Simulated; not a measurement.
# BH3Cl (doublet): one geometry, many settings at distance B1–H4 along a hydrogen transfer = 1.194 Å

What do other methods and options give for BH3Cl (doublet) at this geometry, and how long do they take?

Method: the settings change from run to run; program: unnamed code, Gaussian basis.

19 further runs of the same task are left out: 9 for a known fault of the program, 1 for a mislabelled method, 5 that didn't finish, 4 set aside as unsound or not needed.

### Step 1. The system

The geometry derives from fragments relaxed apart (PBE0/def2-TZVP) and kept rigid, so it is no stationary point. A hydrogen atom is moved between rigid fragments.

5 atoms, charge 0, spin multiplicity 2.

Atoms are counted from 1 here; the program's logs count them from 0.

Bond lengths: B1–H2 1.193 Å, B1–H3 1.193 Å, B1–H4 1.193 Å. Angles: H2–B1–H3 120.0°, H2–B1–H4 120.0°, H3–B1–H4 120.0°.

### Step 2. CASSCF(11,7)/cc-pVDZ

File in.yaml:

```yaml
crystal:
  periodic: [false, false, false]
  atoms:
    - {symbol: B, position_ang: [-2.052898, 0.000000, 0.000000]}
    - {symbol: H, position_ang: [-2.649631, 1.033571, 0.000000]}
    - {symbol: H, position_ang: [-2.649631, -1.033571, 0.000000]}
    - {symbol: H, position_ang: [-0.859433, 0.000000, 0.000000]}
    - {symbol: Cl, position_ang: [0.801102, 0.000000, 0.000000]}
basis:
  gaussian: {orbitals: cc-pVDZ}
magnetization: {spin_polarized: false, initial_magnetization: 1}
correlation: {active_space: {window: {electrons: 11, orbitals: 7}}}
output: {forces: true}
```

On the command line:

```
> dft run in.yaml --threads 1 --pin off --events-out ev --progress --plain --max-ram 2393MiB
```

What it wrote, cut to the lines that bear on the results:

```text
Functional definition: HF
  name "HF"
  cite "Fock, Z. Phys. 61, 126 (1930) doi:10.1007/BF01340294"
  parent pbe
[...]
457 factors; integrals over basis functions are off by at most 1.2e-3 eV
[...]
mean field -13220.12586119 eV, -485.8306644755 hartree, gradient 1.9e-6 eV, S^2 0.750000; 7 other end points of the search recorded, 0 dependent functions left out
reference -13220.12586119 eV, -485.8306644755 hartree; 13, 12 occupied and 34, 35 virtual orbitals, 457 factors
state -13220.60059671 eV, -485.8481106843 hartree
[...]
Total energy: -13220.60059671 eV, -485.8481106843 hartree
Atom 0 at    -2.052898     0.000000     0.000000 Å, force    -2.344790    -0.000000     0.000000 eV/Å
Atom 1 at    -2.649631     1.033571     0.000000 Å, force     0.156190     0.130917     0.000000 eV/Å
Atom 2 at    -2.649631    -1.033571     0.000000 Å, force     0.156190    -0.130917    -0.000000 eV/Å
Atom 3 at    -0.859433     0.000000     0.000000 Å, force     0.513840     0.000000    -0.000000 eV/Å
Atom 4 at     0.801102     0.000000     0.000000 Å, force     1.518569    -0.000000    -0.000000 eV/Å
Dipole moment:    -0.325731    -0.000000    -0.000000 e Å
```

It took 2.5 s on 1 thread of Arm Neoverse V1, shared host.

From the report: 147 determinants; active occupations 2.00, 2.00, 2.00, 2.00, 1.98, 1.00, 0.02.

### Step 3. CCSDT on UHF/6-31G

in.yaml: that of step 2 with these lines changed.

```diff
@@ -9,5 +9,4 @@
 basis:
-  gaussian: {orbitals: cc-pVDZ}
-magnetization: {spin_polarized: false, initial_magnetization: 1}
-correlation: {active_space: {window: {electrons: 11, orbitals: 7}}}
-output: {forces: true}
+  gaussian: {orbitals: 6-31G}
+magnetization: {spin_polarized: true, initial_magnetization: 1}
+correlation: {method: ccsdt, electrons: outside_noble_gas}
```

Launched as before.

What it wrote, cut to the lines that bear on the results:

```text
Functional definition: HF
  name "HF"
  cite "Fock, Z. Phys. 61, 126 (1930) doi:10.1007/BF01340294"
  parent pbe
[...]
587 factors; integrals over basis functions are off by at most 1.7e-7 eV
[...]
mean field -13219.08430141 eV, -485.7923878595 hartree, gradient 1.6e-6 eV, S^2 0.760596; 13 other end points of the search recorded, 0 dependent functions left out
determinant -13219.08430141 eV, -485.7923878595 hartree, with singles and doubles -13222.11876232 eV, -485.9039022413 hartree
determinant -13217.63782793 eV, -485.7392309398 hartree, with singles and doubles -13220.46602587 eV, -485.8431652970 hartree
determinant -13217.60438381 eV, -485.7380018911 hartree, with singles and doubles -13220.42777480 eV, -485.8417595963 hartree
determinant -13213.41583490 eV, -485.5840755575 hartree, with singles and doubles -13216.26499733 eV, -485.6887803457 hartree
determinant -13213.41312837 eV, -485.5839760946 hartree, with singles and doubles -13216.30800755 eV, -485.6903609421 hartree
6 core orbitals not correlated: weight in the atoms' cores, before any rotation towards them, 1.000 or more for the frozen orbitals, at most 0.000 for the correlated occupied ones
reference -13219.08430141 eV, -485.7923878595 hartree; 7, 6 occupied and 15, 16 virtual orbitals, 587 factors
second order -2.39350483 eV of doubles, -0.00000000 eV of singles
cycle   1  -2.83671574 eV  change   -4.4e-1 eV  update   5.3e-2
[...]
cycle  16  -3.08805440 eV  change   -2.1e-7 eV  update   1.0e-6
Total energy: -13222.17235581 eV, -485.9058717655 hartree
```

It took 3.3 s on 1 thread of Arm Neoverse V1, shared host.

From the report: ⟨S²⟩ of the determinant 0.761 (pure doublet: 0.75); correlation -3.0881 eV; T1 0.012; largest double amplitude 0.05.

### Step 4. CCSD/cc-pVDZ

in.yaml: that of step 3 with these lines changed.

```diff
@@ -9,4 +9,7 @@
 basis:
-  gaussian: {orbitals: 6-31G}
+  gaussian: {orbitals: cc-pVDZ}
 magnetization: {spin_polarized: true, initial_magnetization: 1}
-correlation: {method: ccsdt, electrons: outside_noble_gas}
+hamiltonian: {xc: {name: PBE}}
+correlation: {method: ccsd, electrons: outside_noble_gas, diis_vectors: 4}
+scf: {omitted_lower_state_checks: [cluster_reference]}
+output: {forces: true}
```

Same command.

What it wrote, cut to the lines that bear on the results:

```text
Functional definition: PBE
  name "PBE"
  cite "Perdew, Burke & Ernzerhof, Phys. Rev. Lett. 77, 3865 (1996) doi:10.1103/PhysRevLett.77.3865"
  parent pbe
[...]
457 factors; integrals over basis functions are off by at most 1.2e-3 eV
[...]
mean field -13238.34498211 eV, -486.5002048200 hartree, gradient 2.4e-6 eV, S^2 0.751722; 0 other end points of the search recorded, 0 dependent functions left out
6 core orbitals not correlated: weight in the atoms' cores, before any rotation towards them, 1.000 or more for the frozen orbitals, at most 0.000 for the correlated occupied ones
reference -13219.74775266 eV, -485.8167692435 hartree; 7, 6 occupied and 34, 35 virtual orbitals, 457 factors
second order -6.24406628 eV of doubles, -0.28626906 eV of singles
cycle   1  -7.14416889 eV  change   -6.1e-1 eV  update   5.6e-2
[...]
cycle  14  -7.39414209 eV  change   -9.7e-7 eV  update   1.2e-6
[...]
Total energy: -13227.14189475 eV, -486.0884989534 hartree
Atom 0 at    -2.052898     0.000000     0.000000 Å, force    -1.867619     0.000000    -0.000000 eV/Å
Atom 1 at    -2.649631     1.033571     0.000000 Å, force     0.049250     0.349993     0.000000 eV/Å
Atom 2 at    -2.649631    -1.033571     0.000000 Å, force     0.049250    -0.349993    -0.000000 eV/Å
Atom 3 at    -0.859433     0.000000     0.000000 Å, force     0.709381    -0.000000    -0.000000 eV/Å
Atom 4 at     0.801102     0.000000     0.000000 Å, force     1.059737    -0.000000    -0.000000 eV/Å
Dipole moment:    -0.350422     0.000000     0.000000 e Å
Checks for a lower state left out: cluster_reference
```

Wall time 4.7 s (1 thread of Arm Neoverse V1, shared host).

From the report: ⟨S²⟩ of the determinant 0.752 (pure doublet: 0.75); correlation -7.3941 eV; T1 0.026; largest double amplitude 0.04. The orbitals are Kohn-Sham ones, so correlation energy and T1 don't compare with those on Hartree-Fock orbitals.

### Step 5. The runs in one table

Where basis and cores are those of an earlier UCCSDT(Q)/cc-pVDZ run (-13227.3954 eV), and the state is the same kind, the miss against it is given.

| level | correlated | functions | energy (eV) | from UCCSDT(Q) (meV) | time |
| --- | --- | --- | --- | --- | --- |
| CASSCF(11,7)/cc-pVDZ |  | 47 | -13220.6006 | 6794.8 | 2.5 s |
| CCSDT on UHF/6-31G | outside noble gas | 28 | -13222.1724 |  | 3.3 s |
| CCSD/cc-pVDZ (on PBE orbitals) | outside noble gas | 47 | -13227.1419 | 253.5 | 4.7 s |

### Step 6. Results

```
quantity                                  value
    runs                                      3
quickest            CASSCF(11,7)/cc-pVDZ, 2.5 s
 slowest  CCSD/cc-pVDZ (on PBE orbitals), 4.7 s
```

In words: Total energies in different bases, with other cores or another treatment of relativity can't be set against each other. The times lie within a factor of two. Hartree-Fock, CASSCF and CASCI lack dynamic correlation by design. Cores frozen from Kohn-Sham orbitals shift the total energy.
